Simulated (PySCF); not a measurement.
**Isomerisation enthalpies of C3H8S**

**Measured values to compare with.**

CRC Handbook of Chemistry and Physics lists, for the gas at 298.15 K: enthalpy of formation of `CC(C)S` -76.2 kJ/mol; enthalpy of formation of `CCCS` -67.8 kJ/mol; enthalpy of formation of `CCSC` (ethyl methyl sulfide) -59.6 kJ/mol.

The runs below try to reproduce these values; the comparison stands at the end.

Differences of these values give the isomerisation enthalpies. Geometries: PBE0-D3(BJ)/def2-SVP; runs in PySCF, gas phase, with a dispersion term only where the level names one. Total electronic energies (Eh):

```
SMILES  PBE0-D3(BJ)/def2-SVP
CC(C)S            -516.83884
  CCCS            -516.83615
  CCSC            -516.83209
```

Geometry of `CC(C)S` (Å):
```
atom  x, y, z in Å
C1     0.8239    1.0085   -0.2925
C2     0.1557   -0.0888    0.5200
C3    -1.2793   -0.3487    0.0901
S4     1.1518   -1.6262    0.5399
H5     0.2552    1.9498   -0.2160
H6     0.8676    0.7323   -1.3590
H7     1.8514    1.1913    0.0514
H8     0.1623    0.2013    1.5849
H9    -1.3177   -0.6826   -0.9598
H10   -1.7474   -1.1258    0.7104
H11   -1.8809    0.5719    0.1705
H12    1.0728   -1.8656   -0.7887
```

Geometry of `CCCS` (Å):
```
atom  x, y, z in Å
C1    -1.5788   -0.1441   -0.0315
C2    -0.1134   -0.5404    0.0661
C3     0.8259    0.6067   -0.2690
S4     2.5913    0.1701   -0.2398
H5    -1.8396    0.1796   -1.0519
H6    -1.8182    0.6878    0.6502
H7    -2.2384   -0.9859    0.2278
H8     0.1043   -1.3851   -0.6080
H9     0.1106   -0.9020    1.0849
H10    0.6511    1.4707    0.3923
H11    0.6514    0.9605   -1.2982
H12    2.6561   -0.1202    1.0779
```

Geometry of `CCSC` (Å):
```
atom  x, y, z in Å
C1    -1.3771    0.3767    0.5824
C2    -0.8298   -0.4850   -0.5402
S3     0.7067   -1.3668   -0.1493
C4     1.8711    0.0093   -0.0757
H5    -2.3322    0.8393    0.2862
H6    -1.5486   -0.2231    1.4886
H7    -0.6853    1.1915    0.8449
H8    -1.5411   -1.2858   -0.7972
H9    -0.6740    0.1033   -1.4603
H10    1.6460    0.7039    0.7471
H11    1.8995    0.5622   -1.0276
H12    2.8642   -0.4257    0.1038
```

Zero-point and thermal terms are left out, so the computed numbers are electronic energies.

**Comparison with experiment**

Relative to `CC(C)S`, the lowest by measurement, in kJ/mol (measured: enthalpies at 298.15 K; computed: electronic energies):

```csv
SMILES,measured,PBE0-D3(BJ)/def2-SVP
CC(C)S,0.0,0.0
CCCS,8.4,7.0
CCSC,16.6,17.7
```

Measured values: -76.2 kJ/mol (298.15 K; CRC Handbook of Chemistry and Physics) for the first row; the others come from the same table. Mean unsigned miss over the other isomers: PBE0-D3(BJ)/def2-SVP 1.2 kJ/mol. One conformer stands for `CC(C)S`, `CCCS` and `CCSC`, not necessarily the lowest, while the measurement averages over conformers. Where a level misses, the cause wasn't examined.

Time and hardware: 3 timed runs behind this (PBE0-D3(BJ)/def2-SVP geometry optimisation; inputs of 12 atoms) took 12 to 24 s of wall time each, on one thread of Arm Neoverse V1 (where recorded). Some hosts were shared with other jobs, which can slow a run.
